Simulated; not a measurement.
# H3P: geometry optimisation from a Python script

What geometry does H3P take? Aim: a geometry optimisation, for H3P, run from a script.

All numbers are computed with the Python package of the program. Level of theory: PBE0+D4/def2-SVP.

**Measured values to compare with.**

From “Tentative detection of phosphine in IRC+10216”, 2008, arxiv:0805.4297, for the gas of H3P: dipole moment 0.57395 ± 0.0003 D.

The results are compared with them further down.

**1. The structure**

Bond lengths: P1–H2 1.415 Å, P1–H3 1.415 Å, P1–H4 1.415 Å. Angles: H2–P1–H3 94.5°, H2–P1–H4 94.5°, H3–P1–H4 94.5°.

The script holds or builds the structure itself.

**2. The script**

h3p_opt.py reads:

```python
import itertools

import dft as az
from ase.data import atomic_numbers, covalent_radii
import numpy as np

GEOMETRY = """
P     0.03910   -0.01350    0.56140
H    -0.48860    1.10410   -0.12760
H     1.17570   -0.13100   -0.27320
H    -0.72620   -0.95960   -0.16060
"""


def main() -> None:
    mol = az.Crystal.molecule()
    for line in GEOMETRY.strip().splitlines():
        symbol, *xyz = line.split()
        mol = mol.atom(symbol, [float(v) for v in xyz])

    setup = mol.calculation()
    setup = setup.basis(gaussian="def2-SVP")
    setup = setup.functional("PBE0", dispersion="d4")
    setup = setup.scf(lower_state_search="light")
    symbols = [site.symbol for site in mol.cartesian_sites]
    start = np.array([site.position_ang for site in mol.cartesian_sites], dtype=float)
    def progress(event):
        if event["event"] == "relax_step":
            row = event["data"]
            print(f"step {row['step']:3d}  E = {row['lagrangian_ev']:.6f} eV  largest force component {row['allowed_force_max_ev_ang']:.4f} eV/A")


    r = setup.relax(force_tolerance=0.02).session().plan().execute(on_event=progress).report
    end = np.array(r["positions_ang"])

    for key in ("converged", "free_energy_ev", "reference_energy_ev", "n_frozen", "n_occupied", "n_virtual"):
        print(f"{key:22s} {r[key]}")

    radius = [covalent_radii[atomic_numbers[s]] for s in symbols]
    span = lambda where, i, j: np.linalg.norm(where[i] - where[j])
    bonded = [(i, j) for i, j in itertools.combinations(range(len(symbols)), 2) if min(span(start, i, j), span(end, i, j)) < 1.2 * (radius[i] + radius[j])]
    print("pair        before    after (A)")
    for i, j in bonded:
        print(f"{symbols[i]}{i}-{symbols[j]}{j}".ljust(10), f"{span(start, i, j):8.4f} {span(end, i, j):8.4f}")


if __name__ == "__main__":
    main()
```

**3. What the engine is handed**

The engine receives this input:

```yaml
crystal:
  periodic: [false, false, false]
  atoms:
    - { symbol: P, position_ang: [0.0391, -0.0135, 0.5614] }
    - { symbol: H, position_ang: [-0.4886, 1.1041, -0.1276] }
    - { symbol: H, position_ang: [1.1757, -0.131, -0.2732] }
    - { symbol: H, position_ang: [-0.7262, -0.9596, -0.1606] }
basis:
  gaussian:
    orbitals: def2-SVP
hamiltonian:
  xc: pbe0
  dispersion: d4
scf:
  lower_state_search: light
relax:
  f_tol: 0.02
```

**4. Running it**

Launch:

```
$ python h3p_opt.py
```

The log of the run:

```text
step   1  E = -9330.692210 eV  largest force component 0.6483 eV/A
step   2  E = -9330.700371 eV  largest force component 0.1456 eV/A
step   3  E = -9330.701048 eV  largest force component 0.0364 eV/A
step   4  E = -9330.701203 eV  largest force component 0.0018 eV/A
converged              True
free_energy_ev         -9330.701217302736
reference_energy_ev    -9330.677339583111
n_frozen               0
n_occupied             [9, 9]
n_virtual              [24, 24]
pair        before    after (A)
P0-H1        1.4150   1.4286
P0-H2        1.4150   1.4286
P0-H3        1.4149   1.4286
```

It took 2.4 s on 1 thread of Arm Neoverse V2, shared host; peak memory 0.16 GiB.

Lines on the test bed's own set-up are left out of the output.

**5. What the engine kept of the run**

From the engine's report, whether the script printed it or not:

```csv
item,value
SCF cycles in all,35
orbitals,33
total energy (eV),-9330.70122
```

**6. Path of the relaxation**

The steps of the relaxation:

```
step  E - E(step 1) (eV)  largest force component (eV/Å)
   1              0.0000                          0.6483
   2             -0.0082                          0.1456
   3             -0.0088                          0.0364
   4             -0.0090                          0.0018
```

Step 1 is the start.

Before: Bond lengths: P1–H2 1.415 Å, P1–H3 1.415 Å, P1–H4 1.415 Å. Angles: H2–P1–H3 94.5°, H2–P1–H4 94.5°, H3–P1–H4 94.5°.

After: Bond lengths: P1–H2 1.429 Å, P1–H3 1.429 Å, P1–H4 1.429 Å. Angles: H2–P1–H3 93.0°, H2–P1–H4 93.0°, H3–P1–H4 93.0°.

**7. Outcome**

| quantity | value |
| --- | --- |
| total energy | -9330.7012 eV |
| dipole moment | 0.91 D |
| moves of the relaxation | 3 |
| energy gained | 0.009 eV |
| last largest force component | 0.0018 eV/Å |

**Reading.** After 3 moves the largest shift is 0.023 Å, of atom 1 (P). Measured dipole moment of H3P: 0.57395 D (quoted in “Tentative detection of phosphine in IRC+10216”, 2008, arxiv:0805.4297). This calculation gives 0.91 D (+58.7 %). So large a miss can be the level of theory's own, or it may mean another phase, state or a wrong row. 2 values of this kind are on record in papers (0.57395 to 0.58 D); this one was drawn at random among those near their median, those with a stated uncertainty first. The end point is the stationary point reached from this start; no frequency run checks that it is a minimum, and the basis set is modest. Total less reference energy is the dispersion correction.
